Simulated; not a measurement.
# The cluster CrO₂− (doublet): one molecule under many settings

Aim: run the cluster CrO₂− (doublet) under a spread of inputs, and see what each costs and gives.

Method: the settings change from run to run; program: unnamed code, Gaussian basis.

1 further run of the same task is left out (for a known fault of the program).

## Step 1: The geometry

The geometry comes from an earlier relaxation with PBE0-D4 in a triple-zeta def2 set; it is a stationary point.

3 atoms, charge -1, spin multiplicity 2.

Atoms are counted from 1 here; the program's logs count them from 0.

Bond lengths: Cr1–O2 1.624 Å, Cr1–O3 1.624 Å. Angles: O2–Cr1–O3 136.6°.

## Step 2: r2SCAN50/def2-TZVPP

Set apart from the defaults: charge -2, multiplicity 1.

in.yaml

```yaml
crystal:
  periodic: [false, false, false]
  atoms:
    - {symbol: Cr, position_ang: [-0.384130, -0.002737, 0.113655]}
    - {symbol: O, position_ang: [0.211818, -1.507042, -0.026359]}
    - {symbol: O, position_ang: [0.172322, 1.509768, -0.087296]}
basis:
  gaussian: {orbitals: def2-TZVPP}
total_charge: -2
hamiltonian: {xc: {name: r2SCAN50}}
scf: {omitted_lower_state_checks: [starts]}
output: {forces: true}
```

On the command line:

```bash
dft run in.yaml --threads 2 --pin off --events-out ev --progress --plain --max-ram 4352MiB
```

Output:

```text
Functional definition: r2SCAN50
  name "r2SCAN50"
  cite "Bursch, Neugebauer, Ehlert & Grimme, J. Chem. Phys. 156, 134105 (2022) doi:10.1063/5.0086040"
  cite "Furness, Kaplan, Ning, Perdew & Sun, J. Phys. Chem. Lett. 11, 8208 (2020) doi:10.1021/acs.jpclett.0c02405"
  cite "Furness, Kaplan, Ning, Perdew & Sun, J. Phys. Chem. Lett. 11, 9248 (2020) doi:10.1021/acs.jpclett.0c03077"
  parent r2scan
  parameter a = 0.5
  parameter k0 = 0.174
  parameter k1 = 0.065
  parameter a1 = 4.9479
  exchange = (1 - a)*r2scan_x(k0 = k0, k1 = k1, a1 = a1) + a*exact_x
  correlation = r2scan_c
these checks for a lower state are left out or cut short: starts
906 factors; their error is unknown
mean field evaluation 1: about -32455.6189 eV, gradient 1.4e2 eV
mean field evaluation 2: about -32005.4431 eV, gradient 5.9e2 eV
mean field evaluation 4: about -32442.9598 eV, gradient 2.2e2 eV
mean field evaluation 8: about -32505.0191 eV, gradient 1.9e1 eV
mean field evaluation 16: about -32506.1107 eV, gradient 1.4e-5 eV
mean field -32506.11072923 eV, -1194.5775358659 hartree, gradient 8.1e-6 eV, S^2 0.000000; 0 other end points of the search recorded, 0 dependent functions left out
the calculation of the forces begins
reference -32506.11073563 eV, -1194.5775361012 hartree; 21, 21 occupied and 105, 105 virtual orbitals, 906 factors
Total energy: -32506.11073563 eV, -1194.5775361012 hartree
Atom 0 at    -0.384130    -0.002737     0.113655 Å, force    -0.238605    -0.001698     0.070597 eV/Å
Atom 1 at     0.211818    -1.507042    -0.026359 Å, force     0.122144    -0.216213    -0.030914 eV/Å
Atom 2 at     0.172322     1.509768    -0.087296 Å, force     0.116461     0.217911    -0.039683 eV/Å
Dipole moment:     0.411495     0.002928    -0.121751 e Å
Checks for a lower state left out: starts
```

Wall time 12 s (2 threads of Arm Neoverse V1, shared host).

Largest force 0.250 eV/Å.

## Step 3: BCCD(T)/6-31G

Set apart from the defaults: the search for lower states set to light.

in.yaml

```yaml
crystal:
  periodic: [false, false, false]
  atoms:
    - {symbol: Cr, position_ang: [-0.384130, -0.002737, 0.113655]}
    - {symbol: O, position_ang: [0.211818, -1.507042, -0.026359]}
    - {symbol: O, position_ang: [0.172322, 1.509768, -0.087296]}
basis:
  gaussian: {orbitals: 6-31G}
total_charge: -1
magnetization: {spin_polarized: true, initial_magnetization: 1}
hamiltonian: {xc: {name: HF}}
correlation: {method: bccd_t}
scf: {lower_state_search: light}
```

The command is unchanged.

Output:

```text
Functional definition: HF
  name "HF"
  cite "Fock, Z. Phys. 61, 126 (1930) doi:10.1007/BF01340294"
  parent pbe
  exchange = exact_x
  correlation = 0
428 factors; integrals over basis functions are off by at most 3.8e-4 eV
mean field evaluation 1: about -32411.5643 eV, gradient 8.3e1 eV
mean field evaluation 2: about -32412.1171 eV, gradient 8.3e1 eV
mean field evaluation 4: about -32434.2570 eV, gradient 8.1e1 eV
mean field evaluation 8: about -32454.9178 eV, gradient 2.0e0 eV
mean field evaluation 16: about -32456.6534 eV, gradient 4.4e0 eV
mean field evaluation 32: about -32451.8312 eV, gradient 2.0e1 eV
mean field evaluation 64: about -32457.8406 eV, gradient 7.5e-1 eV
mean field evaluation 96: about -32456.1009 eV, gradient 2.6e-1 eV
mean field evaluation 128: about -32445.9181 eV, gradient 1.4e1 eV
mean field evaluation 160: about -32455.3278 eV, gradient 2.1e-1 eV
mean field evaluation 192: about -32455.3413 eV, gradient 1.2e-1 eV
mean field evaluation 224: about -32457.5833 eV, gradient 1.3e-3 eV
mean field evaluation 256: about -32456.9841 eV, gradient 1.1e-5 eV
mean field evaluation 288: about -32455.7226 eV, gradient 1.0e-6 eV
mean field evaluation 320: about -32456.1659 eV, gradient 6.8e-1 eV
mean field evaluation 352: about -32456.3182 eV, gradient 3.2e-2 eV
mean field evaluation 384: about -32455.7322 eV, gradient 6.2e-1 eV
mean field evaluation 416: about -32457.5334 eV, gradient 3.7e0 eV
mean field evaluation 448: about -32443.5905 eV, gradient 3.1e1 eV
mean field evaluation 480: about -32450.6742 eV, gradient 8.3e0 eV
mean field evaluation 512: about -32453.4404 eV, gradient 7.4e0 eV
mean field evaluation 544: about -32452.0082 eV, gradient 1.2e1 eV
mean field evaluation 576: about -32456.5465 eV, gradient 1.2e0 eV
mean field evaluation 608: about -32454.9315 eV, gradient 2.1e0 eV
mean field evaluation 640: about -32456.9079 eV, gradient 1.6e-1 eV
mean field evaluation 672: about -32454.9899 eV, gradient 1.0e0 eV
mean field evaluation 704: about -32455.1698 eV, gradient 5.4e-1 eV
mean field evaluation 736: about -32455.3097 eV, gradient 1.8e0 eV
mean field evaluation 768: about -32456.3191 eV, gradient 8.4e-3 eV
mean field evaluation 800: about -32455.1603 eV, gradient 2.8e-1 eV
mean field evaluation 832: about -32454.9643 eV, gradient 1.1e0 eV
mean field evaluation 864: about -32454.9635 eV, gradient 1.1e0 eV
mean field evaluation 896: about -32455.2132 eV, gradient 9.2e-1 eV
mean field evaluation 928: about -32454.9751 eV, gradient 2.0e0 eV
mean field evaluation 960: about -32455.9930 eV, gradient 2.3e-1 eV
mean field evaluation 992: about -32454.9871 eV, gradient 6.2e-1 eV
mean field evaluation 1024: about -32454.5758 eV, gradient 4.0e0 eV
mean field evaluation 1056: about -32455.9619 eV, gradient 1.7e0 eV
mean field evaluation 1088: about -32444.5357 eV, gradient 2.5e1 eV
mean field evaluation 1120: about -32454.0061 eV, gradient 2.6e-1 eV
mean field evaluation 1152: about -32455.6767 eV, gradient 5.3e-3 eV
mean field evaluation 1184: about -32452.2954 eV, gradient 4.2e-1 eV
mean field evaluation 1216: about -32455.3403 eV, gradient 1.0e0 eV
mean field evaluation 1248: about -32451.8757 eV, gradient 3.0e0 eV
mean field evaluation 1280: about -32451.4595 eV, gradient 6.3e-2 eV
mean field evaluation 1312: about -32452.5715 eV, gradient 2.7e-1 eV
mean field evaluation 1344: about -32451.5594 eV, gradient 6.7e0 eV
mean field evaluation 1376: about -32451.5547 eV, gradient 1.9e0 eV
mean field evaluation 1408: about -32453.3877 eV, gradient 5.8e-1 eV
mean field evaluation 1440: about -32447.7657 eV, gradient 2.4e1 eV
mean field evaluation 1472: about -32452.9541 eV, gradient 2.7e0 eV
mean field evaluation 1504: about -32452.2709 eV, gradient 4.5e0 eV
mean field evaluation 1536: about -32452.3194 eV, gradient 9.3e0 eV
mean field evaluation 1568: about -32456.1659 eV, gradient 9.9e0 eV
mean field evaluation 1600: about -32457.4837 eV, gradient 8.3e-2 eV
mean field evaluation 1632: about -32452.9519 eV, gradient 2.4e0 eV
mean field evaluation 1664: about -32452.0659 eV, gradient 1.3e1 eV
mean field evaluation 1696: about -32453.1766 eV, gradient 1.0e1 eV
mean field evaluation 1728: about -32452.0242 eV, gradient 1.4e1 eV
mean field evaluation 1760: about -32455.9718 eV, gradient 8.8e-1 eV
mean field -32457.91027857 eV, -1192.8062019757 hartree, gradient 4.0e-6 eV, S^2 3.149015; 29 other end points of the search recorded, 0 dependent functions left out
determinant -32457.91027857 eV, -1192.8062019757 hartree, with singles and doubles -32471.23247515 eV, -1193.2957836697 hartree
determinant -32457.86017763 eV, -1192.8043608002 hartree, with singles and doubles -32470.48077793 eV, -1193.2681593064 hartree
determinant -32457.58327811 eV, -1192.7941849305 hartree, with singles and doubles -32470.99485866 eV, -1193.2870514250 hartree
determinant -32457.48474647 eV, -1192.7905639595 hartree, with singles and doubles -32469.23767906 eV, -1193.2224762658 hartree
determinant -32457.12791950 eV, -1192.7774508103 hartree, with singles and doubles -32471.35263535 eV, -1193.3001994758 hartree
determinant -32456.98414393 eV, -1192.7721671555 hartree, with singles and doubles -32471.74851239 eV, -1193.3147476887 hartree
determinant -32456.94432818 eV, -1192.7707039534 hartree, with singles and doubles -32471.73117970 eV, -1193.3141107241 hartree
determinant -32456.39324345 eV, -1192.7504519635 hartree, with singles and doubles -32468.34990607 eV, -1193.1898512102 hartree
determinant -32456.31911869 eV, -1192.7477279287 hartree, with singles and doubles -32470.00543675 eV, -1193.2506908404 hartree
determinant -32456.31825369 eV, -1192.7476961406 hartree, with singles and doubles -32468.81989301 eV, -1193.2071229114 hartree
determinant -32456.10914296 eV, -1192.7400114627 hartree, with singles and doubles -32468.46857563 eV, -1193.1942122361 hartree
determinant -32456.04995013 eV, -1192.7378361665 hartree, with singles and doubles -32470.94150521 eV, -1193.2850907217 hartree
determinant -32456.03147842 eV, -1192.7371573435 hartree, with singles and doubles -32470.91536155 eV, -1193.2841299600 hartree
determinant -32455.72261311 eV, -1192.7258067530 hartree, with singles and doubles -32467.91276750 eV, -1193.1737866640 hartree
determinant -32455.67671183 eV, -1192.7241199119 hartree, with singles and doubles -32468.20574502 eV, -1193.1845533891 hartree
determinant -32455.46870501 eV, -1192.7164758021 hartree, with singles and doubles -32468.43134204 eV, -1193.1928439266 hartree
determinant -32455.30440167 eV, -1192.7104377658 hartree, with singles and doubles -32468.85838463 eV, -1193.2085374525 hartree
determinant -32455.19318599 eV, -1192.7063506652 hartree, with singles and doubles -32467.18444289 eV, -1193.1470212282 hartree
determinant -32455.05550270 eV, -1192.7012908974 hartree, with singles and doubles -32469.09867048 eV, -1193.2173677947 hartree
determinant -32455.01043948 eV, -1192.6996348548 hartree, with singles and doubles -32468.48273644 eV, -1193.1947326362 hartree
determinant -32457.91027857 eV, -1192.8062019757 hartree, with singles and doubles -32472.08179524 eV, -1193.3269956074 hartree
determinant -32457.12791950 eV, -1192.7774508103 hartree, with singles and doubles -32472.10642328 eV, -1193.3279006711 hartree
determinant -32456.98414393 eV, -1192.7721671555 hartree, with singles and doubles -32472.01851439 eV, -1193.3246700791 hartree
determinant -32456.94432818 eV, -1192.7707039534 hartree, with singles and doubles -32472.04449935 eV, -1193.3256250088 hartree
mean field evaluation 1792: about -32456.9841 eV, gradient 3.9e-3 eV
7 core orbitals not correlated: weight in the atoms' cores, before any rotation towards them, 1.000 or more for the frozen orbitals, at most 0.000 for the correlated occupied ones
reference -32456.98414393 eV, -1192.7721671555 hartree; 14, 13 occupied and 26, 27 virtual orbitals, 428 factors
second order -15.24665265 eV of doubles, -0.00000000 eV of singles
cycle   1  -14.30333336 eV  change    7.3e-1 eV  update   8.6e-2
cycle   2  -14.81536360 eV  change   -5.1e-1 eV  update   4.1e-2
cycle   3  -14.72075252 eV  change    9.5e-2 eV  update   1.8e-2
cycle   4  -14.74503145 eV  change   -2.4e-2 eV  update   1.1e-2
cycle   5  -14.72594937 eV  change    1.9e-2 eV  update   6.8e-3
cycle   6  -14.72145788 eV  change    4.5e-3 eV  update   4.7e-3
cycle   7  -14.71425336 eV  change    7.2e-3 eV  update   3.2e-3
cycle   8  -14.71523958 eV  change   -9.9e-4 eV  update   2.7e-3
cycle   9  -14.71350612 eV  change    1.7e-3 eV  update   2.4e-3
cycle  10  -14.71228374 eV  change    1.2e-3 eV  update   2.2e-3
cycle  11  -14.70961777 eV  change    2.7e-3 eV  update   2.0e-3
cycle  12  -14.70858830 eV  change    1.0e-3 eV  update   1.7e-3
cycle  13  -14.70274769 eV  change    5.8e-3 eV  update   1.2e-3
cycle  14  -14.70136512 eV  change    1.4e-3 eV  update   8.6e-4
cycle  15  -14.70064811 eV  change    7.2e-4 eV  update   5.3e-4
cycle  16  -14.69921721 eV  change    1.4e-3 eV  update   3.4e-4
cycle  17  -14.69941008 eV  change   -1.9e-4 eV  update   2.3e-4
cycle  18  -14.69884705 eV  change    5.6e-4 eV  update   1.8e-4
cycle  19  -14.69838976 eV  change    4.6e-4 eV  update   1.2e-4
cycle  20  -14.69844808 eV  change   -5.8e-5 eV  update   8.6e-5
cycle  21  -14.69833818 eV  change    1.1e-4 eV  update   6.9e-5
cycle  22  -14.69820692 eV  change    1.3e-4 eV  update   5.4e-5
cycle  23  -14.69819827 eV  change    8.7e-6 eV  update   4.2e-5
cycle  24  -14.69811708 eV  change    8.1e-5 eV  update   3.1e-5
cycle  25  -14.69807306 eV  change    4.4e-5 eV  update   2.3e-5
cycle  26  -14.69800928 eV  change    6.4e-5 eV  update   1.8e-5
cycle  27  -14.69798527 eV  change    2.4e-5 eV  update   1.3e-5
cycle  28  -14.69794183 eV  change    4.3e-5 eV  update   9.9e-6
cycle  29  -14.69793304 eV  change    8.8e-6 eV  update   8.3e-6
cycle  30  -14.69791052 eV  change    2.3e-5 eV  update   7.0e-6
cycle  31  -14.69787558 eV  change    3.5e-5 eV  update   5.1e-6
cycle  32  -14.69786568 eV  change    9.9e-6 eV  update   4.1e-6
cycle  33  -14.69785815 eV  change    7.5e-6 eV  update   2.9e-6
perturbative correction -2.10735873 eV, -0.0774440048 hartree
WARN: the results are in doubt because among natural orbitals the method converges to other amplitudes
Total energy: -32473.78936081 eV, -1193.3897474848 hartree
In doubt: among natural orbitals the method converges to other amplitudes
```

Wall time 42 s (2 threads of Arm Neoverse V1, shared host).

⟨S²⟩ 1.892. The spin excess of 1.14 shows a contaminated determinant. The log holds a warning on this run.

## Step 4: PBE0/6-31G*

Set apart from the defaults: D3(BJ) with three-body dispersion.

Changes to in.yaml since step 3:

```diff
@@ -7,7 +7,6 @@
 basis:
-  gaussian: {orbitals: 6-31G}
+  gaussian: {orbitals: "6-31G*"}
 total_charge: -1
 magnetization: {spin_polarized: true, initial_magnetization: 1}
-hamiltonian: {xc: {name: HF}}
-correlation: {method: bccd_t}
-scf: {lower_state_search: light}
+hamiltonian: {xc: {name: PBE0}, dispersion: d3bjatm}
+scf: {omitted_lower_state_checks: [starts]}
```

Same command.

Output:

```text
Functional definition: PBE0
  name "PBE0"
  cite "Adamo & Barone, J. Chem. Phys. 110, 6158 (1999) doi:10.1063/1.478522"
  cite "Perdew, Burke & Ernzerhof, Phys. Rev. Lett. 77, 3865 (1996) doi:10.1103/PhysRevLett.77.3865"
  parent pbe
  parameter a = 0.25
  parameter kappa = 0.804
  parameter beta = 0.06672455060314922
  exchange = (1 - a)*pbe_x(kappa = kappa, mu = beta*pi^2/3) + a*exact_x
  correlation = pbe_c(beta = beta)
these checks for a lower state are left out or cut short: starts
576 factors; integrals over basis functions are off by at most 1.1e-3 eV
mean field evaluation 1: about -32478.3017 eV, gradient 7.4e1 eV
mean field evaluation 2: about -31983.4995 eV, gradient 3.5e2 eV
mean field evaluation 4: about -32459.2809 eV, gradient 1.3e2 eV
mean field evaluation 8: about -32502.7411 eV, gradient 5.1e0 eV
mean field evaluation 16: about -32503.0168 eV, gradient 2.4e-5 eV
mean field -32503.01676071 eV, -1194.4638346201 hartree, gradient 2.4e-5 eV, S^2 1.773513; 0 other end points of the search recorded, 0 dependent functions left out
reference -32503.01679166 eV, -1194.4638357573 hartree; 21, 20 occupied and 45, 46 virtual orbitals, 576 factors
Total energy: -32503.05050633 eV, -1194.4650747487 hartree
Checks for a lower state left out: starts
```

Wall time 2.6 s (2 threads of Arm Neoverse V1, shared host).

⟨S²⟩ 1.774. The spin excess of 1.02 shows a contaminated determinant.

## Step 5: PBE/aug-cc-pVDZ

Set apart from the defaults: atoms shaken by 0.08 Å.

in.yaml

```yaml
crystal:
  periodic: [false, false, false]
  atoms:
    - {symbol: Cr, position_ang: [-0.293158, 0.015092, 0.121104]}
    - {symbol: O, position_ang: [0.238572, -1.524802, -0.157772]}
    - {symbol: O, position_ang: [0.099041, 1.409813, 0.051340]}
basis:
  gaussian: {orbitals: aug-cc-pVDZ}
total_charge: -1
magnetization: {spin_polarized: true, initial_magnetization: 1}
hamiltonian: {xc: {name: PBE}}
scf: {omitted_lower_state_checks: [starts]}
output: {forces: true}
```

The command is unchanged.

Output:

```text
Functional definition: PBE
  name "PBE"
  cite "Perdew, Burke & Ernzerhof, Phys. Rev. Lett. 77, 3865 (1996) doi:10.1103/PhysRevLett.77.3865"
  parent pbe
  parameter kappa = 0.804
  parameter beta = 0.06672455060314922
  exchange = pbe_x(kappa = kappa, mu = beta*pi^2/3)
  correlation = pbe_c(beta = beta)
these checks for a lower state are left out or cut short: starts
875 factors; their error is unknown
mean field evaluation 1: about -32504.3076 eV, gradient 2.6e1 eV
mean field evaluation 2: about -32359.2149 eV, gradient 1.6e2 eV
mean field evaluation 4: about -32498.7226 eV, gradient 5.1e1 eV
mean field evaluation 8: about -32507.6747 eV, gradient 1.0e0 eV
mean field evaluation 16: about -32507.7136 eV, gradient 2.0e-5 eV
mean field -32507.71364799 eV, -1194.6364420441 hartree, gradient 3.1e-6 eV, S^2 1.751611; 0 other end points of the search recorded, 0 dependent functions left out
the calculation of the forces begins
reference -32507.71370775 eV, -1194.6364442401 hartree; 21, 20 occupied and 84, 85 virtual orbitals, 875 factors
Total energy: -32507.71370775 eV, -1194.6364442401 hartree
Atom 0 at    -0.293158     0.015092     0.121104 Å, force    -5.232383   -11.204928     1.328357 eV/Å
Atom 1 at     0.238572    -1.524802    -0.157772 Å, force     1.012975    -0.498383    -0.400463 eV/Å
Atom 2 at     0.099041     1.409813     0.051340 Å, force     4.219408    11.703311    -0.927894 eV/Å
Dipole moment:     0.243256     0.318272    -0.072642 e Å
Checks for a lower state left out: starts
```

It took 4.4 s on 2 threads of Arm Neoverse V1, shared host.

Largest force 12.475 eV/Å, ⟨S²⟩ 1.752. The spin excess of 1.00 shows a contaminated determinant.

## Step 6: All runs side by side

```csv
level,charge,multiplicity,geometry,functions,energy (eV),time
r2SCAN50/def2-TZVPP,-2,1,relaxed,126,-32506.111,12 s
BCCD(T)/6-31G,-1,2,relaxed,47,-32473.789,42 s
PBE0/6-31G*,-1,2,relaxed,66,-32503.051,2.6 s
PBE/aug-cc-pVDZ,-1,2,shaken,105,-32507.714,4.4 s
```

## Step 7: Results

| quantity | value |
| --- | --- |
| runs | 4 |
| quickest | PBE0/6-31G*, 2.6 s |
| slowest | BCCD(T)/6-31G, 42 s |
| spread of total energies, same state and geometry | 29.3 eV |

BCCD(T)/6-31G took 16 times as long as PBE0/6-31G*. The jobs differ in tasks and options as well as level. The totals spread over 29 eV; they can't be compared across methods or bases.
